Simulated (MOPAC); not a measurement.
# C3H7Cl (2-chloropropane) at AM1

Aim: the adiabatic ionisation energy of C3H7Cl (2-chloropropane) at AM1, from 2 runs. 

The calculation is run with MOPAC 23.2.5.

13 further runs of the same task are left out: 13 set aside as unsound or not needed.

**Measured values to compare with.**

From NIST CCCBDB, for the gas: dipole moment 2.17 D.

CRC Handbook of Chemistry and Physics quotes, for the gas at 298.15 K: heat of formation -34.6 kcal/mol.

The results are compared with them further down.

## Step 1: The molecule

C3H7Cl has 11 atoms, charge 0, and is taken as a singlet. SMILES: `CC(C)Cl`. All atoms were displaced at random from a relaxed shape. The run starts from this shape.

Bond lengths: C1–C2 1.510 Å, C2–C3 1.513 Å, C2–Cl4 1.788 Å, C1–H5 1.085 Å, C1–H6 1.110 Å, C1–H7 1.092 Å, C2–H8 1.089 Å, C3–H9 1.090 Å, C3–H10 1.099 Å, C3–H11 1.087 Å. Some angles: C1–C2–C3 114.5°, C1–C2–Cl4 109.1°, C3–C2–Cl4 110.1°, C1–C2–H8 108.1°, C3–C2–H8 109.8°, Cl4–C2–H8 104.7°, C2–C1–H5 112.6°, C2–C1–H6 109.6°, C2–C1–H7 109.6°, C2–C3–H9 110.3°.

## Step 2: A geometry optimisation at AM1

c3h7cl.mop

```
disp precise cycles=300 gnorm=0.02 ef gradients am1 threads=1 aux(precision=6)
C3H7Cl, AM1

C     -0.498424     0.961758    -0.699059
C     -0.024451    -0.429978    -0.354127
C      0.659529    -0.545376     0.991063
Cl    -1.408298    -1.558457    -0.438460
H     -0.978231     1.008923    -1.670585
H     -1.219452     1.309882     0.069813
H      0.353117     1.645866    -0.710037
H      0.651357    -0.761197    -1.141032
H      1.524075     0.116462     1.033229
H     -0.044108    -0.224700     1.771620
H      0.979129    -1.564486     1.191579
```

Command:

```
$ mopac c3h7cl.mop
```

c3h7cl.out:

```text
MOPAC v23.2.5
AM1 CALCULATION RESULTS
[...]
 *  GNORM      - EXIT WHEN GRADIENT NORM DROPS BELOW 0.020
[...]
           Empirical Formula: C3 H7 Cl  =    11 atoms
      MOLECULAR POINT GROUP   :   Cs
[...]
 CYCLE:     1 TIME:   0.008 TIME LEFT:  2.00D  GRAD.:    74.858 HEAT: -28.82535
[...]
 CYCLE:    37 TIME:   0.000 TIME LEFT:  2.00D  GRAD.:     0.018 HEAT: -31.36644
[...]
     SCF FIELD WAS ACHIEVED
[...]
                              SUM =        -31.36644 KCAL/MOL = FINAL HEAT OF FORMATION
          TOTAL ENERGY            =       -855.08508 EV
          ELECTRONIC ENERGY       =      -2572.58008 EV
          CORE-CORE REPULSION     =       1717.49500 EV
          COSMO AREA              =        114.06 SQUARE ANGSTROMS
          COSMO VOLUME            =        102.31 CUBIC ANGSTROMS
          GRADIENT NORM           =          0.01807          =       0.00545 PER ATOM
          IONIZATION POTENTIAL    =         11.155674 EV
          HOMO LUMO ENERGIES (EV) =        -11.156  1.407
          NO. OF FILLED LEVELS    =         13
          MOLECULAR WEIGHT        =         78.5413         POINT GROUP:  Cs
[...]
                             CARTESIAN COORDINATES
   1    C       -0.491764924     0.961417578    -0.676304117
   2    C       -0.028648726    -0.441659896    -0.369151733
   3    C        0.639123034    -0.527139454     0.981484042
   4   Cl       -1.403621474    -1.563107213    -0.437998172
   5    H       -0.984932118     1.006474381    -1.677208815
   6    H       -1.217912421     1.318985921     0.093267629
   7    H        0.388187080     1.650627843    -0.681100999
   8    H        0.667166708    -0.804818773    -1.169910007
   9    H        1.533473519     0.143110851     0.997067814
  10    H       -0.058714364    -0.206048249     1.792237031
  11    H        0.972829021    -1.571454218     1.193877540
           Empirical Formula: C3 H7 Cl  =    11 atoms
[...]
              NET ATOMIC CHARGES AND DIPOLE CONTRIBUTIONS
  ATOM NO.   TYPE          CHARGE      No. of ELECS.   s-Pop       p-Pop
    1          C          -0.221879        4.2219     1.22836     2.99352
    2          C          -0.051918        4.0519     1.23167     2.82025
    3          C          -0.221884        4.2219     1.22836     2.99352
    4         Cl          -0.137855        7.1379     1.98621     5.15164
    5          H           0.090315        0.9097     0.90968
    6          H           0.090086        0.9099     0.90991
    7          H           0.082456        0.9175     0.91754
    8          H           0.107818        0.8922     0.89218
    9          H           0.082457        0.9175     0.91754
   10          H           0.090079        0.9099     0.90992
   11          H           0.090324        0.9097     0.90968
 DIPOLE           X         Y         Z       TOTAL
 POINT-CHG.     1.328     1.212     0.182     1.808
 HYBRID         0.015    -0.000    -0.011     0.019
 SUM            1.344     1.212     0.171     1.818
[...]
 * JOB ENDED NORMALLY *
[...]
```

Wall time 0.12 s (1 thread of Arm Neoverse N1, shared host).

Step by step:

```
step  energy from the first frame kept (eV)  largest force (eV/Å)
   0                                 0.0000                1.3120
   2                                -0.0125                2.0303
   4                                -0.1045                0.2989
   6                                -0.1072                0.3067
   8                                -0.1091                0.1217
  10                                -0.1096                0.0964
  12                                -0.1099                0.0383
  14                                -0.1101                0.0413
  16                                -0.1102                0.0115
  18                                -0.1102                0.0050
  20                                -0.1102                0.0024
  22                                -0.1102                0.0016
  24                                -0.1102                0.0007
  26                                -0.1102                0.0008
  28                                -0.1102                0.0008
  30                                -0.1102                0.0011
  32                                -0.1102                0.0007
  34                                -0.1102                0.0009
  36                                -0.1102                0.0005
```

After the run. Bond lengths: C1–C2 1.509 Å, C2–C3 1.509 Å, C2–Cl4 1.776 Å, C1–H5 1.117 Å, C1–H6 1.117 Å, C1–H7 1.118 Å, C2–H8 1.121 Å, C3–H9 1.118 Å, C3–H10 1.117 Å, C3–H11 1.117 Å. Some angles: C1–C2–C3 111.8°, C1–C2–Cl4 110.0°, C3–C2–Cl4 110.0°, C1–C2–H8 110.3°, C3–C2–H8 110.3°, Cl4–C2–H8 104.4°, C2–C1–H5 110.8°, C2–C1–H6 110.9°, C2–C1–H7 109.4°, C2–C3–H9 109.4°.

## Step 3: The doublet cation: a geometry optimisation at AM1

input.mop

```
AM1 DOUBLET CHARGE=1 CYCLES=300 DISP GNORM=0.05 THREADS=1 AUX(PRECISION=6)


C -0.491765 1 0.961418 1 -0.676304 1
C -0.028649 1 -0.441660 1 -0.369152 1
C 0.639123 1 -0.527139 1 0.981484 1
Cl -1.403621 1 -1.563107 1 -0.437998 1
H -0.984932 1 1.006474 1 -1.677209 1
H -1.217912 1 1.318986 1 0.093268 1
H 0.388187 1 1.650628 1 -0.681101 1
H 0.667167 1 -0.804819 1 -1.169910 1
H 1.533474 1 0.143111 1 0.997068 1
H -0.058714 1 -0.206048 1 1.792237 1
H 0.972829 1 -1.571454 1 1.193878 1
```

Command:

```
$ mopac input.mop
```

input.out:

```text
MOPAC v23.2.5
AM1 CALCULATION RESULTS
[...]
 *  GNORM      - EXIT WHEN GRADIENT NORM DROPS BELOW 0.050
[...]
           Empirical Formula: C3 H7 Cl  =    11 atoms
      MOLECULAR POINT GROUP   :   Cs
[...]
 CYCLE:     1 TIME:   0.000 TIME LEFT:  2.00D  GRAD.:    47.025 HEAT:  217.9264
[...]
 CYCLE:    45 TIME:   0.000 TIME LEFT:  2.00D  GRAD.:     0.034 HEAT:  211.6924
[...]
     SCF FIELD WAS ACHIEVED
[...]
                              SUM =        211.69237 KCAL/MOL = FINAL HEAT OF FORMATION
          TOTAL ENERGY            =       -844.54505 EV
          ELECTRONIC ENERGY       =      -2559.97707 EV
          CORE-CORE REPULSION     =       1715.43202 EV
          COSMO AREA              =        114.93 SQUARE ANGSTROMS
          COSMO VOLUME            =        102.63 CUBIC ANGSTROMS
          GRADIENT NORM           =          0.03412          =       0.01029 PER ATOM
          IONIZATION POTENTIAL    =         17.237890 EV
          ALPHA SOMO LUMO (EV)    =        -17.238 -5.914
          BETA  SOMO LUMO (EV)    =        -17.933 -9.513
          NO. OF ALPHA ELECTRONS  =         13
          NO. OF BETA  ELECTRONS  =         12
          MOLECULAR WEIGHT        =         78.5413         POINT GROUP:  Cs
[...]
                             CARTESIAN COORDINATES
   1    C       -0.492607915     0.990092513    -0.676041417
   2    C       -0.158844195    -0.392314342    -0.236144832
   3    C        0.654673321    -0.519220276     1.004061867
   4   Cl       -1.335160821    -1.615024075    -0.531087928
   5    H       -1.052479045     1.016622195    -1.645241051
   6    H       -1.126833716     1.490414757     0.109930388
   7    H        0.445634490     1.598752072    -0.781605106
   8    H        0.427671295    -0.962878153    -1.149571590
   9    H        1.597443668     0.084389967     0.910862977
  10    H        0.076146226    -0.099922267     1.875745267
  11    H        0.925161343    -1.579255545     1.242215118
           Empirical Formula: C3 H7 Cl  =    11 atoms
[...]
              NET ATOMIC CHARGES AND DIPOLE CONTRIBUTIONS
  ATOM NO.   TYPE          CHARGE      No. of ELECS.   s-Pop       p-Pop
    1          C          -0.266892        4.2669     1.23533     3.03156
    2          C          -0.019621        4.0196     1.27213     2.74749
    3          C          -0.266862        4.2669     1.23533     3.03153
    4         Cl           0.306415        6.6936     1.98685     4.70674
    5          H           0.145617        0.8544     0.85438
    6          H           0.172128        0.8279     0.82787
    7          H           0.160966        0.8390     0.83903
    8          H           0.289570        0.7104     0.71043
    9          H           0.160924        0.8391     0.83908
   10          H           0.172111        0.8279     0.82789
   11          H           0.145643        0.8544     0.85436
 DIPOLE           X         Y         Z       TOTAL
 POINT-CHG.     1.872     1.123    -0.270     2.199
 HYBRID        -0.071    -0.199    -0.130     0.248
 SUM            1.800     0.924    -0.400     2.063
[...]
                    (S**2)  =    0.754495
[...]
 * JOB ENDED NORMALLY *
[...]
```

Wall time 0.16 s (1 thread of Arm Neoverse N1, shared host).

The path in brief:

```
step  energy from the first frame kept (eV)  largest force (eV/Å)
   0                                 0.0000                1.6262
   2                                -0.0766                0.9071
   4                                -0.1599                0.5401
   6                                -0.1906                1.3008
   8                                -0.2273                0.6976
  10                                -0.2506                0.2315
  12                                -0.2612                0.2150
  14                                -0.2647                0.1131
  16                                -0.2674                0.0795
  18                                -0.2685                0.0601
  20                                -0.2689                0.0178
  22                                -0.2689                0.0151
  24                                -0.2690                0.0243
  26                                -0.2692                0.0232
  28                                -0.2695                0.0224
  30                                -0.2697                0.0204
  32                                -0.2701                0.0328
  34                                -0.2702                0.0206
  36                                -0.2703                0.0034
  38                                -0.2703                0.0028
  40                                -0.2703                0.0063
  42                                -0.2703                0.0013
  44                                -0.2703                0.0007
```

After the run. Bond lengths: C1–C2 1.489 Å, C2–C3 1.489 Å, C2–Cl4 1.722 Å, C1–H5 1.120 Å, C1–H6 1.127 Å, C1–H7 1.123 Å, C2–H8 1.226 Å, C3–H9 1.123 Å, C3–H10 1.127 Å, C3–H11 1.120 Å. Some angles: C1–C2–C3 116.6°, C1–C2–Cl4 117.1°, C3–C2–Cl4 117.1°, C1–C2–H8 108.6°, C3–C2–H8 108.6°, Cl4–C2–H8 82.5°, C2–C1–H5 113.0°, C2–C1–H6 109.4°, C2–C1–H7 110.1°, C2–C3–H9 110.1°.

## Step 4: What came out

Level: AM1.

| quantity | value |
| --- | --- |
| run 1, AM1: total energy at the end | -31.42380 Eh |
| run 1, AM1: dipole moment | 1.82 D |
| run 1, AM1: HOMO energy | -11.16 eV |
| run 1, AM1: LUMO energy | 1.41 eV |
| run 1, AM1: HOMO–LUMO gap | 12.56 eV |
| run 1, AM1: heat of formation | -31.4 kcal/mol |
| doublet cation: total energy at the end | -31.03646 Eh |
| doublet cation: HOMO energy (over α and β) | -17.24 eV |
| doublet cation: LUMO energy (over α and β) | -9.51 eV |
| doublet cation: heat of formation | 211.7 kcal/mol |
| doublet cation: ⟨S²⟩ | 0.754 |
| adiabatic ionisation energy (to the doublet cation, no zero-point term) | 10.540 eV |

In words: The adiabatic ionisation energy (to the doublet cation, no zero-point term) is 10.54 eV (243 kcal/mol). The optimisation (run 1, AM1) took 36 steps and changed the energy by -0.110 eV. The measured dipole moment is 2.17 D (NIST CCCBDB); the computed value is 0.35 D (16 %) too low. The measured heat of formation at 298 K is -34.6 kcal/mol (CRC Handbook of Chemistry and Physics); the method is off by +3.3 kcal/mol. The optimisation (doublet cation) took 44 steps and changed the energy by -0.270 eV.
